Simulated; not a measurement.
# C₅H₇F: a spread of methods and bases

How do the results and run time of C₅H₇F respond when the settings are drawn wide?

Computed with an electronic-structure code, Gaussian basis. Level: the settings change from run to run.

## Step 1: The geometry

An earlier PBE0-D4 in a triple-zeta def2 set relaxation fixed the geometry.

SMILES `FC1C=CCC1`, 13 atoms, charge 0, spin multiplicity 1.

Atoms are counted from 1 here; the program's logs count them from 0.

Bond lengths: F1–C2 1.402 Å, C2–C3 1.495 Å, C2–C6 1.526 Å, C2–H7 1.093 Å, C3–C4 1.328 Å, C3–H8 1.083 Å, C4–C5 1.497 Å, C4–H9 1.084 Å, C5–C6 1.535 Å, C5–H10 1.096 Å, C5–H11 1.094 Å, C6–H12 1.092 Å, C6–H13 1.091 Å. Angles: F1–C2–C3 109.3°, F1–C2–C6 110.7°, F1–C2–H7 105.4°, C3–C2–C6 104.0°, C3–C2–H7 114.3°, C6–C2–H7 113.2°, C2–C3–C4 111.2°, C2–C3–H8 122.7°, C4–C3–H8 126.0°, C3–C4–C5 112.6°, C3–C4–H9 124.7°, C5–C4–H9 122.6°, C4–C5–C6 103.1°, C4–C5–H10 110.4°, C4–C5–H11 112.3°, C6–C5–H10 112.7°, C6–C5–H11 112.2°, H10–C5–H11 106.3° and more.

Coordinates:

```xyz
13
charge 0, multiplicity 1
F    -0.3458    2.0791    0.7063
C    -0.4300    0.6947    0.9084
C    -1.3447    0.1010   -0.1139
C    -0.6643   -0.5699   -1.0367
C     0.8093   -0.5774   -0.7729
C     0.9146    0.0260    0.6349
H    -0.7688    0.5730    1.9409
H    -2.4140    0.2709   -0.1100
H    -1.1051   -1.0448   -1.9062
H     1.3350    0.0179   -1.5279
H     1.2346   -1.5837   -0.8241
H     1.0734   -0.7670    1.3690
H     1.7262    0.7457    0.7471
```

## Step 2: wB97X-V/def2-TZVPD

Options: charge -1, multiplicity 2, restricted open-shell orbitals, atoms shaken by 0.08 Å, a point charge of -1.00 e beside it, the search for lower states set to off.

Contents of in.yaml:

```yaml
crystal:
  periodic: [false, false, false]
  atoms:
    - {symbol: F, position_ang: [-0.285525, 2.115058, 0.635678]}
    - {symbol: C, position_ang: [-0.281482, 0.697951, 0.875696]}
    - {symbol: C, position_ang: [-1.370541, 0.072176, -0.026053]}
    - {symbol: C, position_ang: [-0.669708, -0.565420, -1.083187]}
    - {symbol: C, position_ang: [0.785653, -0.668702, -0.786257]}
    - {symbol: C, position_ang: [0.935821, 0.082961, 0.592574]}
    - {symbol: H, position_ang: [-0.908934, 0.467228, 1.925936]}
    - {symbol: H, position_ang: [-2.203808, 0.222299, 0.022224]}
    - {symbol: H, position_ang: [-1.222513, -1.099638, -1.956973]}
    - {symbol: H, position_ang: [1.243757, 0.155458, -1.505935]}
    - {symbol: H, position_ang: [1.161252, -1.487510, -0.857794]}
    - {symbol: H, position_ang: [0.964203, -0.671903, 1.474541]}
    - {symbol: H, position_ang: [1.792914, 0.736749, 0.875928]}
basis:
  gaussian: {orbitals: def2-TZVPD, point_charges: [{charge: -1.00, position_ang: [6.399, -0.216, 0.718]}]}
total_charge: -1
magnetization: {spin_polarized: false, initial_magnetization: 1}
hamiltonian: {xc: {name: wB97X-V}}
scf: {lower_state_search: off}
```

The run is started by

```bash
dft run in.yaml --threads 4 --pin off --events-out ev --progress --plain --max-ram 10444MiB
```

Output, shortened:

```text
Functional definition: wB97X-V
  name "wB97X-V"
  cite "Mardirossian & Head-Gordon, Phys. Chem. Chem. Phys. 16, 9904 (2014) doi:10.1039/C3CP54374A"
  cite "Becke, J. Chem. Phys. 107, 8554 (1997) doi:10.1063/1.475007"
  cite "Vydrov & Van Voorhis, J. Chem. Phys. 133, 244103 (2010) doi:10.1063/1.3521275"
[...]
      + integral(e_c_pw_opposite_spin*poly(b97_u_opposite, cos0, cos1)) + vv10(b, c)
[...]
1424 factors; their error is unknown
524 factors; integrals over basis functions are off by at most 2.1e-5 eV
[...]
a density is far from that of the atoms, so the factors are made again for it
2041 factors; integrals over basis functions are off by at most 1.0e-3 eV
528 factors; integrals over basis functions are off by at most 1.7e-5 eV
mean field -8008.73125751 eV, -294.3154452005 hartree, gradient 2.4e-6 eV, S^2 0.750000; 0 other end points of the search recorded, 0 dependent functions left out
reference -8008.73125941 eV, -294.3154452702 hartree; 24, 23 occupied and 264, 265 virtual orbitals, 2041 factors
Total energy: -8008.73125941 eV, -294.3154452702 hartree
Checks for a lower state left out: stability, starts, cluster_reference, orbital_swaps, neighbouring_geometries, increment
```

It took 3.1 min on 4 threads of AMD EPYC, shared host; peak memory 1.9 GiB.

## Step 3: BHLYP/6-31G*

This run has unrestricted orbitals, atoms shaken by 0.08 Å, D4 dispersion.

Contents of in.yaml:

```yaml
crystal:
  periodic: [false, false, false]
  atoms:
    - {symbol: F, position_ang: [-0.247343, 2.084746, 0.656351]}
    - {symbol: C, position_ang: [-0.377891, 0.586378, 0.939390]}
    - {symbol: C, position_ang: [-1.354508, 0.254374, -0.111902]}
    - {symbol: C, position_ang: [-0.764512, -0.570960, -0.905305]}
    - {symbol: C, position_ang: [0.801779, -0.582878, -0.866148]}
    - {symbol: C, position_ang: [0.857106, -0.180682, 0.599952]}
    - {symbol: H, position_ang: [-0.753148, 0.513212, 1.910541]}
    - {symbol: H, position_ang: [-2.483692, 0.380338, -0.204845]}
    - {symbol: H, position_ang: [-0.930801, -1.102843, -1.921976]}
    - {symbol: H, position_ang: [1.347419, 0.038889, -1.324873]}
    - {symbol: H, position_ang: [1.232089, -1.628914, -0.940330]}
    - {symbol: H, position_ang: [1.177733, -0.790266, 1.394096]}
    - {symbol: H, position_ang: [1.904497, 0.712117, 0.756125]}
basis:
  gaussian: {orbitals: "6-31G*"}
magnetization: {spin_polarized: true, initial_magnetization: 0}
hamiltonian: {xc: {name: BHLYP}, dispersion: d4}
output: {forces: true}
```

Same command.

Output, shortened:

```text
Functional definition: BHLYP
  name "BHLYP"
  cite "Becke, J. Chem. Phys. 98, 1372 (1993) doi:10.1063/1.464304"
  cite "Becke, Phys. Rev. A 38, 3098 (1988) doi:10.1103/PhysRevA.38.3098"
  cite "Lee, Yang & Parr, Phys. Rev. B 37, 785 (1988) doi:10.1103/PhysRevB.37.785"
[...]
1073 factors; integrals over basis functions are off by at most 7.3e-4 eV
[...]
mean field -8007.62382522 eV, -294.2747478146 hartree, gradient 7.2e-5 eV, S^2 0.000000; 0 other end points of the search recorded, 0 dependent functions left out
[...]
reference -8007.62395338 eV, -294.2747525242 hartree; 23, 23 occupied and 81, 81 virtual orbitals, 1073 factors
Total energy: -8007.92304260 eV, -294.2857438504 hartree
Atom 0 at    -0.247343     2.084746     0.656351 Å, force     0.397409    -2.355552     1.125113 eV/Å
Atom 1 at    -0.377891     0.586378     0.939390 Å, force    -0.577211     4.027952    -2.064413 eV/Å
[...]
Atom 3 at    -0.764512    -0.570960    -0.905305 Å, force     3.851196    -2.297971    -7.419977 eV/Å
Atom 4 at     0.801779    -0.582878    -0.866148 Å, force    -4.812890    -7.007575     7.285881 eV/Å
Atom 5 at     0.857106    -0.180682     0.599952 Å, force     4.948700     5.209655     0.910502 eV/Å
Atom 6 at    -0.753148     0.513212     1.910541 Å, force    -0.184260     0.080374     1.564959 eV/Å
Atom 7 at    -2.483692     0.380338    -0.204845 Å, force     2.026297     0.376885     0.841593 eV/Å
Atom 8 at    -0.930801    -1.102843    -1.921976 Å, force    -1.661559     1.159853     2.158158 eV/Å
Atom 9 at     1.347419     0.038889    -1.324873 Å, force     3.343134     4.861340    -4.639347 eV/Å
Atom 10 at     1.232089    -1.628914    -0.940330 Å, force    -0.637916     1.288845    -0.385933 eV/Å
Atom 11 at     1.177733    -0.790266     1.394096 Å, force    -0.190403    -1.702927     0.420661 eV/Å
Atom 12 at     1.904497     0.712117     0.756125 Å, force    -3.302094    -2.389428    -0.445008 eV/Å
Dipole moment:    -0.017041    -0.536533     0.000106 e Å
```

Wall time 5.5 s (4 threads of AMD EPYC, shared host).

Largest force 11.196 eV/Å, dipole 2.58 D, ⟨S²⟩ 0.000.

## Step 4: PBE-QIDH/def2-mTZVPP

Set apart from the defaults: atoms shaken by 0.08 Å.

Contents of in.yaml:

```yaml
crystal:
  periodic: [false, false, false]
  atoms:
    - {symbol: F, position_ang: [-0.430737, 2.072558, 0.620707]}
    - {symbol: C, position_ang: [-0.496113, 0.842711, 0.993412]}
    - {symbol: C, position_ang: [-1.271764, -0.015832, -0.106627]}
    - {symbol: C, position_ang: [-0.676784, -0.599092, -1.013808]}
    - {symbol: C, position_ang: [0.796829, -0.489878, -0.825873]}
    - {symbol: C, position_ang: [0.918450, 0.146650, 0.551999]}
    - {symbol: H, position_ang: [-0.919140, 0.638345, 1.892670]}
    - {symbol: H, position_ang: [-2.212839, 0.259327, -0.166723]}
    - {symbol: H, position_ang: [-1.162842, -1.039060, -1.876495]}
    - {symbol: H, position_ang: [1.262750, -0.066156, -1.506720]}
    - {symbol: H, position_ang: [1.291014, -1.499153, -0.751468]}
    - {symbol: H, position_ang: [1.004136, -0.631716, 1.241874]}
    - {symbol: H, position_ang: [1.773558, 0.816268, 0.711123]}
basis:
  gaussian: {orbitals: def2-mTZVPP}
hamiltonian: {xc: {name: PBE-QIDH}}
```

The command is unchanged.

Output, shortened:

```text
Functional definition: PBE-QIDH
  name "PBE-QIDH"
  cite "Brémond, Sancho-García, Pérez-Jiménez & Adamo, J. Chem. Phys. 141, 031101 (2014) doi:10.1063/1.4890314"
  cite "Perdew, Burke & Ernzerhof, Phys. Rev. Lett. 77, 3865 (1996) doi:10.1103/PhysRevLett.77.3865"
[...]
1417 factors; integrals over basis functions are off by at most 1.2e-3 eV
[...]
mean field -7994.88855954 eV, -293.8067354328 hartree, gradient 9.7e-6 eV, S^2 0.000000; 0 other end points of the search recorded, 0 dependent functions left out
6 core orbitals not correlated: weight in the atoms' cores, before any rotation towards them, 1.000 or more for the frozen orbitals, at most 0.000 for the correlated occupied ones
reference -7994.88856996 eV, -293.8067358160 hartree; 17, 17 occupied and 131, 131 virtual orbitals, 1417 factors
second order -27.93277447 eV of doubles, -0.00000000 eV of singles
Total energy: -8004.19949478 eV, -294.1489059921 hartree
```

It took 6.5 s on 4 threads of AMD EPYC, shared host.

## Step 5: wB97X-V/aug-pcseg-2

Set apart from the defaults: atoms shaken by 0.08 Å.

Contents of in.yaml:

```yaml
crystal:
  periodic: [false, false, false]
  atoms:
    - {symbol: F, position_ang: [-0.277386, 2.165525, 0.616057]}
    - {symbol: C, position_ang: [-0.297937, 0.644718, 1.054213]}
    - {symbol: C, position_ang: [-1.390026, 0.056344, -0.080427]}
    - {symbol: C, position_ang: [-0.643840, -0.655220, -0.998998]}
    - {symbol: C, position_ang: [0.906196, -0.501776, -0.889901]}
    - {symbol: C, position_ang: [0.926853, 0.070486, 0.637019]}
    - {symbol: H, position_ang: [-0.800945, 0.664113, 1.993108]}
    - {symbol: H, position_ang: [-2.524051, 0.067548, -0.279574]}
    - {symbol: H, position_ang: [-1.288474, -1.048497, -1.917437]}
    - {symbol: H, position_ang: [1.283428, -0.033544, -1.500518]}
    - {symbol: H, position_ang: [1.163502, -1.551800, -0.922232]}
    - {symbol: H, position_ang: [0.982470, -0.762427, 1.517873]}
    - {symbol: H, position_ang: [1.732760, 0.753465, 0.607496]}
basis:
  gaussian: {orbitals: aug-pcseg-2}
hamiltonian: {xc: {name: wB97X-V}}
output: {forces: true}
```

Same command.

Output, shortened:

```text
Functional definition: wB97X-V
  name "wB97X-V"
  cite "Mardirossian & Head-Gordon, Phys. Chem. Chem. Phys. 16, 9904 (2014) doi:10.1039/C3CP54374A"
  cite "Becke, J. Chem. Phys. 107, 8554 (1997) doi:10.1063/1.475007"
  cite "Vydrov & Van Voorhis, J. Chem. Phys. 133, 244103 (2010) doi:10.1063/1.3521275"
[...]
      + integral(e_c_pw_opposite_spin*poly(b97_u_opposite, cos0, cos1)) + vv10(b, c)
1638 factors; their error is unknown
753 factors; integrals over basis functions are off by at most 3.9e-5 eV
[...]
mean field -8012.31411656 eV, -294.4471128421 hartree, gradient 7.8e-5 eV, S^2 0.000000; 0 other end points of the search recorded, 0 dependent functions left out
[...]
reference -8012.31411325 eV, -294.4471127205 hartree; 23, 23 occupied and 414, 414 virtual orbitals, 1638 factors
Total energy: -8012.31411325 eV, -294.4471127205 hartree
[...]
Atom 3 at    -0.643840    -0.655220    -0.998998 Å, force    -2.597473     2.296875    -1.110592 eV/Å
Atom 4 at     0.906196    -0.501776    -0.889901 Å, force   -10.574977   -10.035874    13.700448 eV/Å
Atom 5 at     0.926853     0.070486     0.637019 Å, force     2.158977    -3.964547     0.416881 eV/Å
Atom 6 at    -0.800945     0.664113     1.993108 Å, force     0.697309    -0.023043     1.100486 eV/Å
Atom 7 at    -2.524051     0.067548    -0.279574 Å, force     1.842147     0.453906     1.301483 eV/Å
Atom 8 at    -1.288474    -1.048497    -1.917437 Å, force     2.003014     0.508080     1.804233 eV/Å
Atom 9 at     1.283428    -0.033544    -1.500518 Å, force     7.019812     9.061862   -11.193421 eV/Å
Atom 10 at     1.163502    -1.551800    -0.922232 Å, force     1.199376    -0.158611     0.143320 eV/Å
Atom 11 at     0.982470    -0.762427     1.517873 Å, force     0.962810     1.337139    -2.465755 eV/Å
Atom 12 at     1.732760     0.753465     0.607496 Å, force     1.006834     0.769830     1.040683 eV/Å
Dipole moment:     0.102929    -0.545614     0.012972 e Å
```

Wall time 62 s (4 threads of AMD EPYC, shared host); peak memory 2.7 GiB.

Largest force 20.006 eV/Å, dipole 2.67 D.

(Part 1 of 2 ends here.)
